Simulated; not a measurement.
**SiH₂O (triplet): one geometry, many settings**

What do other methods and options give for SiH₂O (triplet) at this geometry, and how long do they take?

The runs use an electronic-structure code, Gaussian basis; the settings change from run to run.

26 further runs of the same task are left out: 10 for a known fault of the program, 9 that didn't finish, 7 set aside as unsound or not needed.

## 1. What is computed

The geometry is a PBE0/def2-TZVP stationary point (not a proven minimum) of the parent state, kept for this charge and spin.

4 atoms, charge 0, spin multiplicity 3.

Atoms are counted from 1 here; the program's logs count them from 0.

Bond lengths: Si1–O2 1.657 Å, Si1–H3 1.532 Å, O2–H4 0.961 Å. Angles: O2–Si1–H3 94.4°, Si1–O2–H4 114.2°.

Coordinates:

```xyz
4
H2OSi
Si    0.0000   -0.1186    0.6062
O     0.0000    0.1621   -1.0273
H     0.0000    1.3666    0.9807
H     0.0000   -0.6354   -1.5633
```

## 2. BCCD(T) on UHF/cc-pVDZ

in.yaml reads:

```yaml
crystal:
  periodic: [false, false, false]
  atoms:
    - {symbol: Si, position_ang: [0.000000, -0.118572, 0.606157]}
    - {symbol: O, position_ang: [0.000000, 0.162082, -1.027349]}
    - {symbol: H, position_ang: [0.000000, 1.366569, 0.980666]}
    - {symbol: H, position_ang: [0.000000, -0.635437, -1.563283]}
basis:
  gaussian: {orbitals: cc-pVDZ}
magnetization: {spin_polarized: true, initial_magnetization: 2}
correlation: {method: bccd_t, electrons: outside_noble_gas}
scf: {lower_state_search: full}
```

Launch:

```
$ dft run in.yaml --threads 1 --pin off --events-out ev --progress --plain --max-ram 2393MiB
```

The log of the run, shortened:

```text
Functional definition: HF
  name "HF"
  cite "Fock, Z. Phys. 61, 126 (1930) doi:10.1007/BF01340294"
  parent pbe
[...]
400 factors; integrals over basis functions are off by at most 1.4e-3 eV
[...]
mean field -9929.26493560 eV, -364.8937560858 hartree, gradient 2.6e-6 eV, S^2 2.006631; 4 other end points of the search recorded, 0 dependent functions left out
determinant -9929.26493560 eV, -364.8937560858 hartree, with singles and doubles -9936.75578472 eV, -365.1690397134 hartree
determinant -9926.37611729 eV, -364.7875939708 hartree, with singles and doubles -9934.01131574 eV, -365.0681823388 hartree
6 core orbitals not correlated: weight in the atoms' cores, before any rotation towards them, 1.000 or more for the frozen orbitals, at most 0.000 for the correlated occupied ones
reference -9929.26493560 eV, -364.8937560858 hartree; 7, 5 occupied and 29, 31 virtual orbitals, 400 factors
second order -6.95701380 eV of doubles, -0.00000000 eV of singles
cycle   1  -7.47084401 eV  change    2.0e-2 eV  update   1.0e-2
[...]
cycle   9  -7.47211759 eV  change   -3.4e-6 eV  update   9.5e-6
perturbative correction -0.19620791 eV, -0.0072105077 hartree
Total energy: -9936.93326110 eV, -365.1755618502 hartree
```

It took 2.4 s on 1 thread of Arm Neoverse V1, shared host.

From the report: ⟨S²⟩ of the determinant 2.007 (pure triplet: 2.00); correlation -7.6683 eV; largest double amplitude 0.04.

## 3. CASCI(2,4)/6-31G

in.yaml reads:

```yaml
crystal:
  periodic: [false, false, false]
  atoms:
    - {symbol: Si, position_ang: [0.000000, -0.118572, 0.606157]}
    - {symbol: O, position_ang: [0.000000, 0.162082, -1.027349]}
    - {symbol: H, position_ang: [0.000000, 1.366569, 0.980666]}
    - {symbol: H, position_ang: [0.000000, -0.635437, -1.563283]}
basis:
  gaussian: {orbitals: 6-31G}
magnetization: {spin_polarized: false, initial_magnetization: 2}
correlation: {active_space: {window: {electrons: 2, orbitals: 4}, fixed_orbitals: true}}
output: {forces: true}
```

Same command.

The log of the run, shortened:

```text
Functional definition: HF
  name "HF"
  cite "Fock, Z. Phys. 61, 126 (1930) doi:10.1007/BF01340294"
  parent pbe
[...]
279 factors; integrals over basis functions are off by at most 2.6e-4 eV
[...]
mean field -9926.74094261 eV, -364.8010010541 hartree, gradient 1.7e-6 eV, S^2 2.000000; 3 other end points of the search recorded, 0 dependent functions left out
reference -9926.74094261 eV, -364.8010010541 hartree; 13, 11 occupied and 13, 15 virtual orbitals, 279 factors
state -9926.74094261 eV, -364.8010010541 hartree
[...]
Total energy: -9926.74094261 eV, -364.8010010541 hartree
Atom 0 at     0.000000    -0.118572     0.606157 Å, force    -0.000000     1.911520     2.721340 eV/Å
Atom 1 at     0.000000     0.162082    -1.027349 Å, force     0.000000    -1.958148    -2.908778 eV/Å
Atom 2 at     0.000000     1.366569     0.980666 Å, force     0.000000    -0.885933     0.877602 eV/Å
Atom 3 at     0.000000    -0.635437    -1.563283 Å, force    -0.000000     0.932560    -0.690163 eV/Å
Dipole moment:    -0.000000    -0.585615     0.222590 e Å
```

Wall time 0.3 s (1 thread of Arm Neoverse V1, shared host).

From the report: 6 determinants; active occupations 1.00, 1.00, 0.00, 0.00. With so small a space the active step adds no correlation: the energy is the mean field's.

## 4. HF/cc-pVDZ

in.yaml reads:

```yaml
crystal:
  periodic: [false, false, false]
  atoms:
    - {symbol: Si, position_ang: [0.000000, -0.118572, 0.606157]}
    - {symbol: O, position_ang: [0.000000, 0.162082, -1.027349]}
    - {symbol: H, position_ang: [0.000000, 1.366569, 0.980666]}
    - {symbol: H, position_ang: [0.000000, -0.635437, -1.563283]}
basis:
  gaussian: {orbitals: cc-pVDZ}
magnetization: {spin_polarized: true, initial_magnetization: 2}
hamiltonian: {xc: hf}
scf: {lower_state_search: off}
output: {forces: true, orbitals: {seedname: orbitals}}
```

Launched as before.

The log of the run, shortened:

```text
Functional definition: HF
  name "HF"
  cite "Fock, Z. Phys. 61, 126 (1930) doi:10.1007/BF01340294"
  parent pbe
[...]
400 factors; integrals over basis functions are off by at most 1.4e-3 eV
[...]
mean field -9929.26493560 eV, -364.8937560858 hartree, gradient 2.6e-6 eV, S^2 2.006631; 0 other end points of the search recorded, 0 dependent functions left out
[...]
reference -9929.26493560 eV, -364.8937560858 hartree; 13, 11 occupied and 29, 31 virtual orbitals, 400 factors
Total energy: -9929.26493560 eV, -364.8937560858 hartree
Atom 0 at     0.000000    -0.118572     0.606157 Å, force     0.000000     1.890134     0.747272 eV/Å
Atom 1 at     0.000000     0.162082    -1.027349 Å, force    -0.000000    -1.743821    -1.630044 eV/Å
Atom 2 at     0.000000     1.366569     0.980666 Å, force     0.000000    -0.962381     0.814915 eV/Å
Atom 3 at     0.000000    -0.635437    -1.563283 Å, force     0.000000     0.816068     0.067857 eV/Å
Dipole moment:    -0.000000    -0.447168     0.043138 e Å
Checks for a lower state left out: stability, starts, cluster_reference, orbital_swaps, neighbouring_geometries, increment
```

Run time: 0.33 s. Hardware: 1 thread of Arm Neoverse V1, shared host.

From the report: ⟨S²⟩ of the determinant 2.007 (pure triplet: 2.00).

## 5. CCSD(T) on UHF/cc-pVDZ

in.yaml: that of step 4 with these lines changed.

```diff
@@ -10,4 +10,3 @@
 magnetization: {spin_polarized: true, initial_magnetization: 2}
-hamiltonian: {xc: hf}
+correlation: {method: ccsd_t, electrons: outside_noble_gas}
 scf: {lower_state_search: off}
-output: {forces: true, orbitals: {seedname: orbitals}}
```

Same command.

The log of the run, shortened:

```text
Functional definition: HF
  name "HF"
  cite "Fock, Z. Phys. 61, 126 (1930) doi:10.1007/BF01340294"
  parent pbe
[...]
400 factors; integrals over basis functions are off by at most 1.4e-3 eV
[...]
mean field -9929.26493560 eV, -364.8937560858 hartree, gradient 2.6e-6 eV, S^2 2.006631; 0 other end points of the search recorded, 0 dependent functions left out
6 core orbitals not correlated: weight in the atoms' cores, before any rotation towards them, 1.000 or more for the frozen orbitals, at most 0.000 for the correlated occupied ones
reference -9929.26493560 eV, -364.8937560858 hartree; 7, 5 occupied and 29, 31 virtual orbitals, 400 factors
second order -6.95701380 eV of doubles, -0.00000000 eV of singles
cycle   1  -7.18784677 eV  change   -2.3e-1 eV  update   7.6e-2
[...]
cycle  12  -7.49176128 eV  change    2.2e-6 eV  update   5.8e-6
perturbative correction -0.17525574 eV, -0.0064405295 hartree
Total energy: -9936.93195262 eV, -365.1755137643 hartree
Checks for a lower state left out: stability, starts, cluster_reference, orbital_swaps, neighbouring_geometries, increment
```

Wall time 0.9 s (1 thread of Arm Neoverse V1, shared host).

From the report: ⟨S²⟩ of the determinant 2.007 (pure triplet: 2.00); correlation -7.6670 eV; T1 0.021; largest double amplitude 0.04.

## 6. BCCD(T)/def2-SVP

in.yaml: that of step 5 with these lines changed.

```diff
@@ -8,5 +8,5 @@
 basis:
-  gaussian: {orbitals: cc-pVDZ}
+  gaussian: {orbitals: def2-SVP}
 magnetization: {spin_polarized: true, initial_magnetization: 2}
-correlation: {method: ccsd_t, electrons: outside_noble_gas}
-scf: {lower_state_search: off}
+hamiltonian: {xc: {name: PBE0}}
+correlation: {method: bccd_t, electrons: outside_noble_gas}
```

The command is unchanged.

The log of the run, shortened:

```text
Functional definition: PBE0
  name "PBE0"
  cite "Adamo & Barone, J. Chem. Phys. 110, 6158 (1999) doi:10.1063/1.478522"
  cite "Perdew, Burke & Ernzerhof, Phys. Rev. Lett. 77, 3865 (1996) doi:10.1103/PhysRevLett.77.3865"
  parent pbe
[...]
401 factors; integrals over basis functions are off by at most 1.2e-3 eV
[...]
mean field -9945.01420955 eV, -365.4725312283 hartree, gradient 2.9e-6 eV, S^2 2.002598; 0 other end points of the search recorded, 0 dependent functions left out
6 core orbitals not correlated: weight in the atoms' cores, before any rotation towards them, 1.000 or more for the frozen orbitals, at most 0.000 for the correlated occupied ones
reference -9924.65234114 eV, -364.7242463660 hartree; 7, 5 occupied and 29, 31 virtual orbitals, 401 factors
second order -7.29909414 eV of doubles, -0.22354704 eV of singles
cycle   1  -7.47424487 eV  change    4.1e-2 eV  update   8.2e-2
[...]
cycle  10  -7.74917242 eV  change    8.9e-6 eV  update   1.3e-5
perturbative correction -0.18941587 eV, -0.0069609048 hartree
Total energy: -9932.59092943 eV, -365.0159841045 hartree
```

It took 2.3 s on 1 thread of Arm Neoverse V1, shared host.

From the report: ⟨S²⟩ of the determinant 2.003 (pure triplet: 2.00); correlation -7.9386 eV; largest double amplitude 0.04.

## 7. BCCD on UHF/6-31G

in.yaml: that of step 6 with these lines changed.

```diff
@@ -8,5 +8,6 @@
 basis:
-  gaussian: {orbitals: def2-SVP}
+  gaussian: {orbitals: 6-31G}
 magnetization: {spin_polarized: true, initial_magnetization: 2}
-hamiltonian: {xc: {name: PBE0}}
-correlation: {method: bccd_t, electrons: outside_noble_gas}
+correlation: {method: bccd, electrons: all}
+scf: {lower_state_search: light}
+output: {forces: true}
```

Same command.

The log of the run, shortened:

```text
Functional definition: HF
  name "HF"
  cite "Fock, Z. Phys. 61, 126 (1930) doi:10.1007/BF01340294"
  parent pbe
[...]
279 factors; integrals over basis functions are off by at most 2.6e-4 eV
[...]
mean field -9926.77970148 eV, -364.8024254164 hartree, gradient 9.3e-6 eV, S^2 2.004287; 4 other end points of the search recorded, 0 dependent functions left out
determinant -9926.77970148 eV, -364.8024254164 hartree, with singles and doubles -9931.56045886 eV, -364.9781150096 hartree
determinant -9923.71768880 eV, -364.6898985260 hartree, with singles and doubles -9928.73949404 eV, -364.8744464647 hartree
determinant -9923.37800584 eV, -364.6774154075 hartree, with singles and doubles -9927.34930843 eV, -364.8233580857 hartree
reference -9926.77970148 eV, -364.8024254164 hartree; 13, 11 occupied and 13, 15 virtual orbitals, 279 factors
second order -4.43141972 eV of doubles, -0.00000000 eV of singles
cycle   1  -4.76348107 eV  change    1.7e-2 eV  update   9.9e-3
[...]
cycle  11  -4.76224068 eV  change   -1.9e-7 eV  update   9.8e-7
[...]
Total energy: -9931.54194215 eV, -364.9774345333 hartree
Atom 0 at     0.000000    -0.118572     0.606157 Å, force     0.000000     0.967170     3.360172 eV/Å
Atom 1 at     0.000000     0.162082    -1.027349 Å, force    -0.000000    -0.532724    -2.872878 eV/Å
Atom 2 at     0.000000     1.366569     0.980666 Å, force    -0.000000    -0.257182     0.855579 eV/Å
Atom 3 at     0.000000    -0.635437    -1.563283 Å, force    -0.000000    -0.177264    -1.342873 eV/Å
Dipole moment:    -0.000000    -0.496624     0.130894 e Å
```

Wall time 2.8 s (1 thread of Arm Neoverse V1, shared host).

From the report: ⟨S²⟩ of the determinant 2.004 (pure triplet: 2.00); correlation -4.7622 eV; largest double amplitude 0.05.

## 8. The runs in one table

Where basis and cores are those of an earlier UCCSDT(Q)/cc-pVDZ run (-9936.9716 eV), and the state is the same kind, the miss against it is given.

| level | correlated | functions | energy (eV) | from UCCSDT(Q) (meV) | time |
| --- | --- | --- | --- | --- | --- |
| BCCD(T) on UHF/cc-pVDZ | outside noble gas | 42 | -9936.9333 | 38.4 | 2.4 s |
| CASCI(2,4)/6-31G |  | 26 | -9926.7409 |  | 0.3 s |
| HF/cc-pVDZ |  | 42 | -9929.2649 | 7706.7 | 0.33 s |
| CCSD(T) on UHF/cc-pVDZ | outside noble gas | 42 | -9936.9320 | 39.7 | 0.9 s |
| BCCD(T)/def2-SVP (on PBE0 orbitals) | outside noble gas | 42 | -9932.5909 |  | 2.3 s |
| BCCD on UHF/6-31G | all | 26 | -9931.5419 |  | 2.8 s |

## 9. Summary of results

```
quantity                     value
    runs                         6
quickest   CASCI(2,4)/6-31G, 0.3 s
 slowest  BCCD on UHF/6-31G, 2.8 s
```

**Reading.** Total energies in different bases, with other cores or another treatment of relativity can't be set against each other. BCCD on UHF/6-31G took 9 times as long as CASCI(2,4)/6-31G; the jobs differ in more than the method. Among the correlated runs with a miss given, it spans +38 to +40 meV. Hartree-Fock, CASSCF and CASCI lack dynamic correlation by design.
